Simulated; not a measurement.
Task: Nb3Sn (A15 (Cr3Si type), Pm-3n) is relaxed with PBEsol in a plane-wave PAW code. What lattice parameters of the conventional cell result?

Result: a = 5.258 Å.

Measured, for comparison: a (Å) 5.289 [temperature not stated; as given in arXiv:2406.00817] against 5.258. The calculation is for a static lattice.

The cell was relaxed with PBEsol under the symmetry of its start. The run is not spin-polarised. Spin–orbit coupling is left out wherever it is not named.

Potentials: the earlier of the program's two PAW sets. The files were generated under PBE; for other functionals the program regenerates the frozen cores, and for LDA and PBEsol the local potential too.
